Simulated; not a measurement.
# CHSi (doublet): inputs that go wrong at distance C2–H3 = 1.976 Å

2 inputs are run for CHSi (doublet) as typed; the log has to tell whether the result can be used and what must change.

The runs use an electronic-structure code, Gaussian basis; the settings change from run to run.

16 further runs of the same task are left out: 10 that didn't finish, 6 set aside as unsound or not needed.

## (1) The geometry

The geometry derives from a PBE0/def2-TZVP stationary point (not a proven minimum). One bond is set to the value named and the two fragments are kept rigid.

3 atoms, charge 0, spin multiplicity 2.

Atoms are counted from 1 here; the program's logs count them from 0.

Bond lengths: Si1–C2 1.682 Å.

## (2) Try 1

Input file in.yaml:

```yaml
crystal:
  periodic: [false, false, false]
  atoms:
    - {symbol: Si, position_ang: [0.000000, 0.000000, -1.780301]}
    - {symbol: C, position_ang: [0.000000, 0.000000, -0.097850]}
    - {symbol: H, position_ang: [0.000000, 0.000000, 1.878150]}
basis:
  gaussian: {orbitals: cc-pVDZ}
magnetization: {spin_polarized: false, initial_magnetization: 1}
correlation: {method: sc_nevpt2, electrons: valence, active_space: {window: {electrons: 1, orbitals: 5}, states: [{multiplicity: 2, weights: [0.5, 0.5]}], root: 0}}
scf: {lower_state_search: full}
output: {forces: true}
```

Started as:

```bash
$ dft run in.yaml --threads 1 --pin off --events-out ev --progress --plain --max-ram 2393MiB
```

Standard output:

```text
Functional definition: HF
  name "HF"
  cite "Fock, Z. Phys. 61, 126 (1930) doi:10.1007/BF01340294"
  parent pbe
  exchange = exact_x
  correlation = 0
666 factors; integrals over basis functions are off by at most 2.5e-7 eV
mean field evaluation 1: about -8899.5963 eV, gradient 1.2e1 eV
mean field evaluation 2: about -8899.5998 eV, gradient 1.2e1 eV
mean field evaluation 4: about -8900.3644 eV, gradient 3.0e0 eV
mean field evaluation 8: about -8900.4370 eV, gradient 1.6e-1 eV
mean field evaluation 16: about -8900.4377 eV, gradient 1.4e-2 eV
mean field evaluation 32: about -8898.6073 eV, gradient 2.3e0 eV
mean field evaluation 64: about -8900.0071 eV, gradient 9.1e0 eV
mean field evaluation 96: about -8897.5273 eV, gradient 1.5e1 eV
mean field evaluation 128: about -8900.4335 eV, gradient 6.4e-2 eV
mean field -8900.43774831 eV, -327.0850543171 hartree, gradient 5.1e-6 eV, S^2 0.750000; 11 other end points of the search recorded, 0 dependent functions left out
reference -8900.43774831 eV, -327.0850543171 hartree; 11, 10 occupied and 26, 27 virtual orbitals, 666 factors
state -8900.12498327 eV, -327.0735604139 hartree
state -8897.81467619 eV, -326.9886581947 hartree
state -8900.12498327 eV, -327.0735604139 hartree; corrected -8906.17823581 eV, -327.2960133417 hartree
state -8897.81467619 eV, -326.9886581947 hartree; corrected -8902.90563076 eV, -327.1757473242 hartree
WARN: 3 active orbitals are nearly empty or full. The corrections depend on them more than the energy does, and are more stable in an active space without them
the calculation of the forces begins
Error: an active orbital is full or empty, and SC-NEVPT2 has no forces then: leave it out of the active space
```

Run time: 1.7 s. Hardware: 1 thread of Arm Neoverse V1, shared host.

What is wrong: The run stopped with an error. It says: «an active orbital is full or empty, and SC-NEVPT2 has no forces then: leave it out of the active space». Cure: drop the forces, or choose an active space whose orbitals are all partly filled.

## (3) Try 2

Input file in.yaml:

```yaml
crystal:
  periodic: [false, false, false]
  atoms:
    - {symbol: Si, position_ang: [0.000000, 0.000000, -1.780301]}
    - {symbol: C, position_ang: [0.000000, 0.000000, -0.097850]}
    - {symbol: H, position_ang: [0.000000, 0.000000, 1.878150]}
basis:
  gaussian: {orbitals: pcseg-2}
magnetization: {spin_polarized: false, initial_magnetization: 1}
correlation: {method: sc_nevpt2, electrons: outside_noble_gas, active_space: {window: {electrons: 3, orbitals: 3}, states: [{multiplicity: 2, irrep: 12, weights: [1]}]}}
```

Launched as before.

Standard output:

```text
Functional definition: HF
  name "HF"
  cite "Fock, Z. Phys. 61, 126 (1930) doi:10.1007/BF01340294"
  parent pbe
  exchange = exact_x
  correlation = 0
946 factors; integrals over basis functions are off by at most 2.5e-7 eV
mean field evaluation 1: about -8899.5543 eV, gradient 1.7e1 eV
mean field evaluation 2: about -8899.5576 eV, gradient 1.7e1 eV
mean field evaluation 4: about -8900.6598 eV, gradient 3.4e0 eV
mean field evaluation 8: about -8900.7469 eV, gradient 1.9e-1 eV
mean field evaluation 16: about -8900.5235 eV, gradient 6.2e0 eV
mean field evaluation 32: about -8898.9917 eV, gradient 8.8e-7 eV
mean field -8900.74778182 eV, -327.0964478384 hartree, gradient 3.2e-6 eV, S^2 0.750000; 4 other end points of the search recorded, 0 dependent functions left out
reference -8900.74778182 eV, -327.0964478384 hartree; 11, 10 occupied and 67, 68 virtual orbitals, 946 factors
Error: the irrep 12 is not accepted for these orbitals, which take A1, B1, B2, A2, or 1 to 4
```

Run time: 2 s. Hardware: 1 thread of Arm Neoverse V1, shared host.

What is wrong: The run stopped with an error. The symmetry label isn't in the molecule's group. Cure: name an irrep that the log lists.

## (4) How the runs ended

| try | level | ended | cause | time |
| --- | --- | --- | --- | --- |
| 1 | NEVPT2(1,5)/cc-pVDZ | stopped by an error | an active orbital is full or empty, and SC-NEVPT2 has no forces then: leave it out of the active space | 1.7 s |
| 2 | NEVPT2(3,3)/pcseg-2 | stopped by an error | the symmetry label isn't in the molecule's group | 2 s |

2 stopped by an error.
